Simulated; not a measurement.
We consider rock-salt RbF, described by r²SCAN+rVV10 (plane waves, PAW).

Numerical settings: plane-wave cutoff 560 eV, 10×10×10 k mesh, Fermi–Dirac smearing 0.01 eV, scalar-relativistic PAW data made under PBE.

Properties against volume:

| V (Å³/atom) | P (GPa) | direct gap at Γ (eV) | smallest gap on the k mesh (eV) |
|---|---|---|---|
| 20.501 | 2.38 | 6.829 | 6.607 |
| 20.937 | 1.49 | 6.710 | 6.520 |
| 21.373 | 0.70 | 6.598 | 6.436 |
| 21.810 | 0.00 | 6.490 | 6.354 |
| 22.246 | -0.62 | 6.387 | 6.275 |
| 22.682 | -1.17 | 6.289 | 6.199 |
| 23.118 | -1.66 | 6.195 | 6.124 |

The fundamental gap (6.35 eV at the equilibrium volume, with added k points) lies elsewhere than Γ–Γ.

Measured, for comparison: band gap 10.3 eV (temperature not stated, no zero-point or thermal correction; as tabulated in Aguado et al. (1998), arXiv:cond-mat/9809176).

Spin–orbit coupling is not included.
